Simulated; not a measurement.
The molecule ClO, multiplicity 2 (the spin of the measured ground state).

Seven points along R, fitted to fifth degree in 1/R; most abundant isotopes. In def2 and cc sets the state is the lowest found near the PBE0 minimum, followed along R.

Correlated levels freeze the cores. CBS(a, b) extrapolates the correlation energy as X⁻³ and adds the Hartree–Fock energy of set b.

Run with an electronic-structure code (Gaussian orbitals). Each number belongs to the level named beside it.

Task: What bond length and harmonic frequency does CCSD/aug-cc-pV(T+d)Z give?

Result: r_e = 1.576 Å, ω_e = 857 cm⁻¹.

Task: What bond length and harmonic frequency does CCSD(T)/def2-TZVPP give, and what D_e (from each atom's lowest state at the same level)?

Result: r_e = 1.583 Å, ω_e = 843 cm⁻¹, D_e = 2.50 eV.

Task: What bond length and harmonic frequency does CCSD(T)/CBS(aug-cc-pV(T+d)Z, aug-cc-pV(Q+d)Z) give?

Result: r_e = 1.570 Å, ω_e = 863 cm⁻¹.

Measured for the ground state: r_e 1.5696 Å [Huber and Herzberg (1979), NIST Chemistry WebBook]. ω_e 853.64 cm-1, ω_e x_e 5.5183 cm-1, B_e 0.62346 cm-1, α_e 0.0059357 cm-1 [Irikura, J. Phys. Chem. Ref. Data 36, 389 (2007)]. D_0 2.734 ± 0.001 eV (a handbook's tabulated 298 K bond energy less 3RT/2; such tables hold older values) [Luo, bond dissociation energies, CRC Handbook]. dipole 1.239 D [compilation of Liu, Meijer and Pérez-Ríos].

The program is an electronic-structure code.
